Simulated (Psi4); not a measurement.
# SVWN5/aug-cc-pVDZ run of C2H4S (thiirane)

Aim: the vertical singlet–triplet gap of C2H4S (thiirane) at SVWN5/aug-cc-pVDZ, from 2 runs. 

The results are computed with Psi4 1.11.

4 further runs of the same task are left out: 2 that didn't finish, 2 set aside as unsound or not needed.

**Measured values to compare with.**

NIST CCCBDB quotes, for the gas: dipole moment 1.85 D.

How close the calculation comes is told below.

**1. The system as given**

The species is C2H4S (7 atoms), meant as a singlet with charge 0. As SMILES, `C1CS1`. The shape is that of a PBE0-D4/def2-TZVP optimisation.

Bond lengths: C1–C2 1.478 Å, C1–S3 1.802 Å, C2–S3 1.802 Å, C1–H4 1.084 Å, C1–H5 1.084 Å, C2–H6 1.084 Å, C2–H7 1.084 Å. Some angles: C1–C2–S3 65.8°, C2–C1–S3 65.8°, C1–S3–C2 48.4°, C1–C2–H6 118.1°, C1–C2–H7 118.1°, S3–C2–H6 115.4°, S3–C2–H7 115.4°, C2–C1–H4 118.1°, C2–C1–H5 118.1°, S3–C1–H4 115.4°.

**2. Energy and forces at SVWN5/aug-cc-pVDZ**

Contents of input.dat:

```
memory 1600 mb

molecule {
  C     -0.515770     0.123480    -0.520180
  C      0.600760    -0.036080     0.435470
  S     -0.898110    -0.923600     0.895080
  H     -0.448740    -0.388430    -1.473330
  H     -1.032050     1.076250    -0.547280
  H      0.855300     0.806520     1.068140
  H      1.438610    -0.658150     0.142080
  symmetry c1
  no_reorient
  no_com
}

set basis aug-cc-pVDZ
set puream true
set e_convergence 1e-09
set d_convergence 1e-08
set scf_type pk
set dft_radial_points 99
set dft_spherical_points 590

e_tot = gradient("scf", dft_functional={"name": "SVWN5", "x_functionals": {"LDA_X": {}}, "c_functionals": {"LDA_C_VWN": {}}})
```

Command:

```
$ psi4 input.dat output.dat -n 1
```

output.dat:

```text
[...]
  Running in c1 symmetry.
[...]
  Nuclear repulsion =  101.815066985219474
[...]
  Multiplicity = 1
[...]
  Nalpha       = 16
  Nbeta        = 16
[...]
    Number of basis functions: 109
[...]
   @RKS iter   1:  -474.06014000505388    4.01016e-01   9.81771e-03 DIIS/ADIIS
[...]
   @RKS iter  12:  -474.68161365017909   -1.93268e-12   6.10755e-10 DIIS
[...]
    Orbital Energies [Eh]
    ---------------------
    Doubly Occupied:
       1A    -87.722953     2A     -9.822658     3A     -9.822535
       4A     -7.639424     5A     -5.697484     6A     -5.693703
       7A     -5.684157     8A     -0.803292     9A     -0.562251
      10A     -0.561635    11A     -0.450859    12A     -0.415270
      13A     -0.342617    14A     -0.300131    15A     -0.294994
      16A     -0.199836
[...]
  @RKS Final Energy:  -474.68161365017909
   => Energetics <=
    Nuclear Repulsion Energy =            101.8150669852194738
    One-Electron Energy =                -856.5593368845397890
    Two-Electron Energy =                 315.9382088767048344
    DFT Exchange-Correlation Energy =     -35.8755526275635788
    Empirical Dispersion Energy =           0.0000000000000000
    VV10 Nonlocal Energy =                  0.0000000000000000
    Total Energy =                       -474.6816136501790879
[...]
 Multipole Moments:
 ------------------------------------------------------------------------------------
     Multipole            Electronic (a.u.)      Nuclear  (a.u.)        Total (a.u.)
 ------------------------------------------------------------------------------------
 L = 1.  Multiply by 2.5417464519 to convert [e a0] to [Debye]
 Dipole X            :         25.0765206          -24.6546898            0.4218308
 Dipole Y            :         25.7882756          -25.3544743            0.4338013
 Dipole Z            :        -24.9918173           24.5714096           -0.4204077
 Magnitude           :                                                    0.7367954
[...]
  -Total Gradient:
     Atom            X                  Y                   Z
    ------   -----------------  -----------------  -----------------
       1       -0.005211386047     0.000567896138    -0.004186170135
       2        0.004917021584    -0.000874080131     0.004482080606
       3        0.006683495384     0.006873899022    -0.006662077819
       4       -0.000719707887     0.005916286097     0.010268364935
       5        0.005767494773    -0.010373771479    -0.000033378270
       6       -0.002472426123    -0.009199904999    -0.007087212291
       7       -0.008960508881     0.007093771900     0.003214422523
[...]
```

Wall time 92 s (1 thread of AMD EPYC, shared host); peak memory 0.66 GiB.

**3. The triplet at the same level**

Contents of job.dat:

```
memory 1.6 GB

molecule mol {
  0 3
  C     -0.515770     0.123480    -0.520180
  C      0.600760    -0.036080     0.435470
  S     -0.898110    -0.923600     0.895080
  H     -0.448740    -0.388430    -1.473330
  H     -1.032050     1.076250    -0.547280
  H      0.855300     0.806520     1.068140
  H      1.438610    -0.658150     0.142080
  symmetry c1
}

set globals {
  basis aug-cc-pVDZ
  reference uks
  puream true
  e_convergence 1e-09
  d_convergence 1e-08
  scf_type pk
  dft_radial_points 99
  dft_spherical_points 590
  maxiter 100
}

e_tot, wfn = gradient("scf", dft_functional={"name": "SVWN5", "x_functionals": {"LDA_X": {}}, "c_functionals": {"LDA_C_VWN": {}}}, return_wfn=True)
oeprop(wfn, "LOWDIN_CHARGES", "MAYER_INDICES", "QUADRUPOLE", title="SCF")
```

Command:

```
$ psi4 job.dat job.out -n 1
```

job.out, cut to the lines that bear on the results:

```text
[...]
  Running in c1 symmetry.
[...]
  Nuclear repulsion =  101.815066985219474
[...]
  Multiplicity = 3
[...]
  Nalpha       = 17
  Nbeta        = 15
[...]
    Number of basis functions: 109
[...]
   @UKS iter   1:  -473.77883562197371    6.82320e-01   1.06800e-02 DIIS/ADIIS
[...]
   @UKS iter  13:  -474.51221432492633   -2.10321e-12   2.42966e-09 DIIS
[...]
   @S^2 Observed:                2.001168585E+00
[...]
  @UKS Final Energy:  -474.51221432492633
   => Energetics <=
    Nuclear Repulsion Energy =            101.8150669852194738
    One-Electron Energy =                -855.4279844291672816
    Two-Electron Energy =                 314.9527074139610363
    DFT Exchange-Correlation Energy =     -35.8520042949395474
    Empirical Dispersion Energy =           0.0000000000000000
    VV10 Nonlocal Energy =                  0.0000000000000000
    Total Energy =                       -474.5122143249263331
[...]
  -Total Gradient:
     Atom            X                  Y                   Z
    ------   -----------------  -----------------  -----------------
       1       -0.000470025391    -0.013958012898     0.021774720877
       2       -0.023475879598    -0.010668368729     0.002088891676
       3        0.033133424450     0.034072025401    -0.033019011838
       4        0.002040816975     0.005372868480     0.014618991976
       5        0.009094243537    -0.012339210510     0.003418418721
       6       -0.006632179008    -0.010095348357    -0.010043232032
       7       -0.013686631764     0.007619923454     0.001157463105
[...]
 Multipole Moments:
 ------------------------------------------------------------------------------------
     Multipole            Electronic (a.u.)      Nuclear  (a.u.)        Total (a.u.)
 ------------------------------------------------------------------------------------
[...]
```

Wall time 2.1 min (1 thread of AMD EPYC, shared host); peak memory 0.66 GiB.

**4. Summary of results**

Level: SVWN5/aug-cc-pVDZ.

| quantity | value |
| --- | --- |
| singlet: total energy | -474.68161 Eh |
| singlet: dipole moment | 1.87 D |
| singlet: HOMO energy | -5.44 eV |
| singlet: LUMO energy | -0.95 eV |
| singlet: HOMO–LUMO gap | 4.49 eV |
| singlet: largest force on an atom | 0.611 eV/Å |
| triplet: total energy | -474.51221 Eh |
| triplet: dipole moment | 1.14 D |
| triplet: HOMO energy (highest over α and β) | -1.57 eV |
| triplet: ⟨S²⟩ | 2.001 |
| triplet: largest force on an atom | 2.976 eV/Å |
| vertical energy of the triplet above the singlet | 4.610 eV |

What this shows: At this shape the triplet lies 4.61 eV (106 kcal/mol) above the singlet. The largest force (singlet) is 0.61 eV/Å: the shape isn't a stationary point for this species at this level. At SVWN5/aug-cc-pVDZ: The measured dipole moment is 1.85 D (NIST CCCBDB); the computed value is 0.02 D (1.2 %) too high.
